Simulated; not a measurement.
# Data sheet: AlNi (DFT)

AlNi:
Space group Pm-3m (No. 221); a = 2.8928 Å, b = 2.8928 Å, c = 2.8928 Å, α = 90.00°, β = 90.00°, γ = 90.00°

```tsv
atom	site	symmetry	x	y	z
Al	1b	m-3m	0.5000	0.5000	0.5000
Ni	1a	m-3m	0.0000	0.0000	0.0000
```

Space group Pm-3m (No. 221), CsCl type; conventional cell a = b = c = 2.893 Å, α = β = γ = 90.00°.

Method: the unnamed program at the PBE level (PAW). Structure relaxed to zero pressure with the same functional. Other levels are named where they apply.

**Cell and energy**

| Property | Value |
|---|---|
| Volume per atom | 12.10 Å³ |
| Density | 5.88 g/cm³ |
| Formation energy from the elements (no fitted shifts) | -0.65 eV/atom |

**Electronic structure**

| Item | Value |
|---|---|
| Electronic character | metallic (no gap) |
| Density of states at the Fermi level | 0.43 states/eV per atom (mean over ±0.08 eV) |

**Mechanics**

| Quantity | Value |
|---|---|
| Bulk modulus (Birch–Murnaghan fit) | 159 GPa |
| Pressure derivative B′ | 4.3 |

Measured values beside these (the calculation is for a static lattice, so differences also hold thermal and zero-point effects unless the basis says static lattice):

| quantity | measured | PBE | basis and source |
|---|---|---|---|
| a (Å) | 2.882 | 2.893 | static lattice; 0 K; as given in H. Levämäki, M. P. J. Punkkinen, K. Kokko et al., Physical Review B (2014), arXiv:1402.3671 |
| B₀ (GPa) | 156 | 159 | room temperature; as given in arXiv:1910.09660 |
| ΔH_f (eV/atom) | -0.64 | -0.65 | room temperature; 298 K; as given in Amanda Wang, Ryan Kingsbury, Matthew McDermott et al., Scientific Reports (2021), doi:10.1038/s41598-021-94550-5 |

The cell was relaxed with PBE under the symmetry of its start. The run is not spin-polarised. The references are the lowest solids computed at this level, not always the standard phases.

Potentials: the earlier of the program's two PAW sets.
